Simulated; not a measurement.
# BSiH3 (triplet): correlated methods under varied settings at distance B1–H4 along a hydrogen transfer = 1.194 Å, part 2 of 2

Gaussian basis; the settings change from run to run. The steps go on from the part before.

### Step 7. CCSD(T) on UHF/def2-mTZVP

File in.yaml:

```yaml
crystal:
  periodic: [false, false, false]
  atoms:
    - {symbol: B, position_ang: [-2.293319, 0.000000, 0.000000]}
    - {symbol: H, position_ang: [-2.890052, 1.033571, 0.000000]}
    - {symbol: H, position_ang: [-2.890052, -1.033571, 0.000000]}
    - {symbol: H, position_ang: [-1.099854, 0.000000, 0.000000]}
    - {symbol: Si, position_ang: [1.129681, 0.000000, 0.000000]}
basis:
  gaussian: {orbitals: def2-mTZVP}
magnetization: {spin_polarized: true, initial_magnetization: 2}
correlation: {method: ccsd_t, electrons: valence, diis_vectors: 1}
```

Launch:

```console
$ dft run in.yaml --threads 1 --pin off --events-out ev --progress --plain --max-ram 2393MiB
```

Standard output:

```text
Functional definition: HF
  name "HF"
  cite "Fock, Z. Phys. 61, 126 (1930) doi:10.1007/BF01340294"
  parent pbe
  exchange = exact_x
  correlation = 0
465 factors; integrals over basis functions are off by at most 1.0e-3 eV
mean field evaluation 1: about -8574.1508 eV, gradient 1.3e1 eV
mean field evaluation 2: about -8574.1532 eV, gradient 1.3e1 eV
mean field evaluation 4: about -8577.6031 eV, gradient 4.0e0 eV
mean field evaluation 8: about -8578.2117 eV, gradient 1.2e-1 eV
mean field evaluation 16: about -8578.1213 eV, gradient 1.5e0 eV
mean field evaluation 32: about -8577.6608 eV, gradient 5.2e-1 eV
mean field evaluation 64: about -8578.1359 eV, gradient 1.5e0 eV
mean field evaluation 96: about -8577.6156 eV, gradient 5.4e-4 eV
mean field evaluation 128: about -8575.4801 eV, gradient 2.4e0 eV
mean field evaluation 160: about -8576.9715 eV, gradient 6.1e0 eV
mean field evaluation 192: about -8572.6806 eV, gradient 6.4e-1 eV
mean field evaluation 224: about -8577.5859 eV, gradient 3.5e-4 eV
mean field evaluation 256: about -8578.2119 eV, gradient 4.2e-2 eV
mean field evaluation 288: about -8575.4318 eV, gradient 5.5e0 eV
mean field -8578.21199938 eV, -315.2434764563 hartree, gradient 2.6e-6 eV, S^2 2.013253; 12 other end points of the search recorded, 0 dependent functions left out
determinant -8578.21199938 eV, -315.2434764563 hartree, with singles and doubles -8582.32463555 eV, -315.3946130479 hartree
determinant -8577.61560175 eV, -315.2215592477 hartree, with singles and doubles -8581.80880251 eV, -315.3756565332 hartree
determinant -8577.58593482 eV, -315.2204690079 hartree, with singles and doubles -8581.78065508 eV, -315.3746221342 hartree
determinant -8574.75068318 eV, -315.1162754320 hartree, with singles and doubles -8579.26251969 eV, -315.2820823657 hartree
determinant -8578.21199938 eV, -315.2434764563 hartree, with singles and doubles -8582.31736399 eV, -315.3943458230 hartree
determinant -8577.61560175 eV, -315.2215592477 hartree, with singles and doubles -8581.80171611 eV, -315.3753961130 hartree
determinant -8577.58593482 eV, -315.2204690079 hartree, with singles and doubles -8581.77326490 eV, -315.3743505504 hartree
6 core orbitals not correlated: weight in the atoms' cores, before any rotation towards them, 1.000 or more for the frozen orbitals, at most 0.000 for the correlated occupied ones
reference -8578.21199938 eV, -315.2434764563 hartree; 6, 4 occupied and 38, 40 virtual orbitals, 465 factors
second order -3.18995676 eV of doubles, -0.00000000 eV of singles
cycle   1  -4.10536625 eV  change   -1.6e-6 eV  update   4.1e-6
perturbative correction -0.08017233 eV, -0.0029462786 hartree
Total energy: -8582.39753796 eV, -315.3972921620 hartree
```

Run time: 6 s. Hardware: 1 thread of Arm Neoverse V1, shared host.

From the report: ⟨S²⟩ of the determinant 2.013 (pure triplet: 2.00); correlation -4.1855 eV; T1 0.013; largest double amplitude 0.07.

### Step 8. CCSD(T) on UHF/6-31G*

Edit in.yaml of step 7 so:

```diff
@@ -9,4 +9,5 @@
 basis:
-  gaussian: {orbitals: def2-mTZVP}
+  gaussian: {orbitals: "6-31G*"}
 magnetization: {spin_polarized: true, initial_magnetization: 2}
-correlation: {method: ccsd_t, electrons: valence, diis_vectors: 1}
+correlation: {method: ccsd_t, electrons: outside_noble_gas, diis_vectors: 1}
+accuracy: high
```

Launched as before.

Standard output:

```text
Functional definition: HF
  name "HF"
  cite "Fock, Z. Phys. 61, 126 (1930) doi:10.1007/BF01340294"
  parent pbe
  exchange = exact_x
  correlation = 0
758 factors; integrals over basis functions are off by at most 3.5e-9 eV
mean field evaluation 1: about -8576.0155 eV, gradient 8.8e0 eV
mean field evaluation 2: about -8576.0356 eV, gradient 8.8e0 eV
mean field evaluation 4: about -8577.5737 eV, gradient 1.0e0 eV
mean field evaluation 8: about -8577.6018 eV, gradient 1.1e-3 eV
mean field evaluation 16: about -8576.0148 eV, gradient 8.8e0 eV
mean field evaluation 32: about -8577.0071 eV, gradient 2.3e-8 eV
mean field evaluation 64: about -8576.9793 eV, gradient 4.0e-1 eV
mean field evaluation 96: about -8577.5957 eV, gradient 3.1e-1 eV
mean field evaluation 128: about -8571.7495 eV, gradient 1.2e1 eV
mean field evaluation 160: about -8573.8350 eV, gradient 4.5e-2 eV
mean field evaluation 192: about -8576.7070 eV, gradient 3.8e0 eV
mean field evaluation 224: about -8575.2671 eV, gradient 1.1e1 eV
mean field evaluation 256: about -8576.9785 eV, gradient 2.7e-2 eV
mean field evaluation 288: about -8576.9785 eV, gradient 2.4e-8 eV
mean field evaluation 320: about -8573.8170 eV, gradient 5.8e-1 eV
mean field -8577.60182595 eV, -315.2210529963 hartree, gradient 5.9e-8 eV, S^2 2.012497; 13 other end points of the search recorded, 0 dependent functions left out
determinant -8577.60182595 eV, -315.2210529963 hartree, with singles and doubles -8581.74369353 eV, -315.3732638224 hartree
determinant -8577.00705481 eV, -315.1991955600 hartree, with singles and doubles -8581.21494022 eV, -315.3538324967 hartree
determinant -8576.97848737 eV, -315.1981457260 hartree, with singles and doubles -8581.18574619 eV, -315.3527596360 hartree
determinant -8577.60182595 eV, -315.2210529963 hartree, with singles and doubles -8581.74349144 eV, -315.3732563957 hartree
determinant -8577.00705481 eV, -315.1991955600 hartree, with singles and doubles -8581.21471288 eV, -315.3538241421 hartree
6 core orbitals not correlated: weight in the atoms' cores, before any rotation towards them, 1.000 or more for the frozen orbitals, at most 0.000 for the correlated occupied ones
reference -8577.60182595 eV, -315.2210529963 hartree; 6, 4 occupied and 28, 30 virtual orbitals, 758 factors
second order -3.19193298 eV of doubles, -0.00000000 eV of singles
cycle   1  -4.14166350 eV  change    2.0e-6 eV  update   1.1e-6
cycle   2  -4.14166288 eV  change    6.2e-7 eV  update   6.8e-7
cycle   3  -4.14166263 eV  change    2.5e-7 eV  update   3.9e-7
cycle   4  -4.14166260 eV  change    3.4e-8 eV  update   2.4e-7
cycle   5  -4.14166257 eV  change    3.0e-8 eV  update   1.6e-7
cycle   6  -4.14166260 eV  change   -3.1e-8 eV  update   1.1e-7
cycle   7  -4.14166255 eV  change    4.2e-8 eV  update   7.8e-8
cycle   8  -4.14166255 eV  change    3.8e-9 eV  update   5.5e-8
cycle   9  -4.14166254 eV  change    1.5e-8 eV  update   3.9e-8
cycle  10  -4.14166254 eV  change   -1.5e-9 eV  update   2.9e-8
cycle  11  -4.14166253 eV  change    7.5e-9 eV  update   2.3e-8
cycle  12  -4.14166279 eV  change   -2.6e-7 eV  update   1.1e-7
cycle  13  -4.14166290 eV  change   -1.1e-7 eV  update   4.6e-8
cycle  14  -4.14166293 eV  change   -2.5e-8 eV  update   1.7e-8
cycle  15  -4.14166293 eV  change   -6.0e-9 eV  update   9.7e-9
cycle  16  -4.14166293 eV  change   -2.7e-9 eV  update   6.1e-9
cycle  17  -4.14166293 eV  change   8.1e-10 eV  update   3.1e-9
cycle  18  -4.14166293 eV  change    1.0e-9 eV  update   1.4e-9
cycle  19  -4.14166293 eV  change   7.6e-10 eV  update  6.2e-10
cycle  20  -4.14166293 eV  change   3.0e-10 eV  update  3.1e-10
perturbative correction -0.07452118 eV, -0.0027386027 hartree
Total energy: -8581.81801006 eV, -315.3759949045 hartree
```

Wall time 4.5 s (1 thread of Arm Neoverse V1, shared host).

From the report: ⟨S²⟩ of the determinant 2.012 (pure triplet: 2.00); correlation -4.2162 eV; T1 0.013; largest double amplitude 0.08.

### Step 9. CCSD(T) on ROHF/cc-pVDZ

Edit in.yaml of step 8 so:

```diff
@@ -9,5 +9,4 @@
 basis:
-  gaussian: {orbitals: "6-31G*"}
-magnetization: {spin_polarized: true, initial_magnetization: 2}
-correlation: {method: ccsd_t, electrons: outside_noble_gas, diis_vectors: 1}
-accuracy: high
+  gaussian: {orbitals: cc-pVDZ}
+magnetization: {spin_polarized: false, initial_magnetization: 2}
+correlation: {method: ccsd_t, electrons: all}
```

The command is unchanged.

Standard output:

```text
Functional definition: HF
  name "HF"
  cite "Fock, Z. Phys. 61, 126 (1930) doi:10.1007/BF01340294"
  parent pbe
  exchange = exact_x
  correlation = 0
444 factors; integrals over basis functions are off by at most 1.2e-3 eV
mean field evaluation 1: about -8574.5264 eV, gradient 1.4e1 eV
mean field evaluation 2: about -8574.5524 eV, gradient 1.4e1 eV
mean field evaluation 4: about -8577.7406 eV, gradient 4.9e0 eV
mean field evaluation 8: about -8577.9845 eV, gradient 3.0e-1 eV
mean field evaluation 16: about -8576.9858 eV, gradient 1.2e1 eV
mean field evaluation 32: about -8577.4205 eV, gradient 1.1e-6 eV
mean field evaluation 64: about -8577.4054 eV, gradient 3.2e-1 eV
mean field evaluation 96: about -8577.9842 eV, gradient 2.0e-1 eV
mean field evaluation 128: about -8577.1188 eV, gradient 4.6e0 eV
mean field evaluation 160: about -8574.1016 eV, gradient 4.6e0 eV
mean field evaluation 192: about -8572.4065 eV, gradient 8.5e0 eV
mean field evaluation 224: about -8574.3927 eV, gradient 8.4e-2 eV
mean field evaluation 256: about -8574.0129 eV, gradient 5.4e0 eV
mean field evaluation 288: about -8569.5788 eV, gradient 1.9e0 eV
mean field evaluation 320: about -8577.4205 eV, gradient 7.2e-4 eV
mean field -8577.98644825 eV, -315.2351876053 hartree, gradient 3.0e-6 eV, S^2 2.000000; 13 other end points of the search recorded, 0 dependent functions left out
mean field evaluation 352: about -8577.6064 eV, gradient 3.5e0 eV
mean field evaluation 384: about -8577.5723 eV, gradient 5.1e-1 eV
mean field evaluation 416: about -8577.5018 eV, gradient 1.3e0 eV
mean field evaluation 448: about -8573.7598 eV, gradient 1.2e1 eV
determinant -8577.98644825 eV, -315.2351876053 hartree, with singles and doubles -8583.26883872 eV, -315.4293118743 hartree
determinant -8577.42050988 eV, -315.2143897536 hartree, with singles and doubles -8582.75556614 eV, -315.4104494550 hartree
determinant -8577.39012884 eV, -315.2132732711 hartree, with singles and doubles -8582.72482002 eV, -315.4093195561 hartree
determinant -8577.98644825 eV, -315.2351876053 hartree, with singles and doubles -8583.26838338 eV, -315.4292951409 hartree
determinant -8577.42050988 eV, -315.2143897536 hartree, with singles and doubles -8582.75522572 eV, -315.4104369448 hartree
determinant -8577.39012884 eV, -315.2132732711 hartree, with singles and doubles -8582.72460241 eV, -315.4093115589 hartree
reference -8577.98644825 eV, -315.2351876053 hartree; 12, 10 occupied and 35, 37 virtual orbitals, 444 factors
second order -4.08134184 eV of doubles, -0.06230146 eV of singles
cycle   1  -5.28193478 eV  change    3.5e-7 eV  update   4.4e-6
perturbative correction -0.09364817 eV, -0.0034415068 hartree
Total energy: -8583.36203121 eV, -315.4327366351 hartree
```

It took 13 s on 1 thread of Arm Neoverse V1, shared host.

From the report: correlation -5.3756 eV; T1 0.011; largest double amplitude 0.08.

### Step 10. All runs side by side

| level | correlated | functions | energy (eV) | time |
| --- | --- | --- | --- | --- |
| CASSCF(6,4)/6-31G |  | 28 | -8577.1309 | 1.9 s |
| MP2 on UHF/cc-pVDZ (beside a point charge) | outside noble gas | 47 | -8582.0059 | 0.99 s |
| MP2 on UHF/cc-pVDZ (relativity set) | all | 47 | -8597.0814 | 0.27 s |
| CCSD(T) on UHF/cc-pVDZ | outside noble gas | 47 | -8583.1686 | 5.5 s |
| CASCI(4,4)/6-31G |  | 28 | -8577.2034 | 0.75 s |
| CCSD(T) on UHF/def2-mTZVP | valence | 50 | -8582.3975 | 6 s |
| CCSD(T) on UHF/6-31G* | outside noble gas | 40 | -8581.8180 | 4.5 s |
| CCSD(T) on ROHF/cc-pVDZ | all | 47 | -8583.3620 | 13 s |

### Step 11. What came out

The summary covers parts 1 to 2.

| quantity | value |
| --- | --- |
| runs | 8 |
| quickest | MP2 on UHF/cc-pVDZ (relativity set), 0.27 s |
| slowest | CCSD(T) on ROHF/cc-pVDZ, 13 s |

Total energies in different bases, with other cores or another treatment of relativity can't be set against each other. CCSD(T) on ROHF/cc-pVDZ took 48 times as long as MP2 on UHF/cc-pVDZ (relativity set); the jobs differ in more than the method.
